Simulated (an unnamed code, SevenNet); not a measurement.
## How well does each level of theory give the bulk modulus of skutterudite CoSb3?

Reference value: 95 ± 5 GPa (measured, room temperature, not corrected to a static lattice, our sources range from 85.0 to 95.0; as tabulated in Alexeev et al. (2016), arXiv:1601.07731).

```csv
level (code),value (GPa),cell (Å³/atom),difference (%)
SevenNet-0,81.5,23.78,-14.2
LDA (unnamed code),103,22.14,+8.4
PBE (unnamed code),84.7,23.68,-10.8
PBE-D4 (unnamed code),94.5,22.82,-0.5
r²SCAN (unnamed code),92.0,23.21,-3.2
```

The reference is not for a static lattice or low temperature, so close values are not ranked against it. Within the reference's own bar: PBE-D4, r²SCAN.

The measured value isn't corrected to a static lattice, so vibrations enter the comparison. A static lattice is as a rule stiffer than a warm one, by over a tenth in soft solids. The crystal itself was run without spin with LDA, PBE, PBE-D4, r²SCAN; a magnetic state was not tried in these runs. Each level is taken at its own relaxed cell. Cutoffs differ between the levels. The unnamed code's density-functional and Hartree–Fock values are scalar-relativistic unless marked +SOC, with PAW data made under PBE.

Machine-learned potentials (SevenNet-0) are trained on DFT data: a solid inside that data is no test of them.

Differences are worked out from the printed values.

The unnamed code is an electronic-structure program.
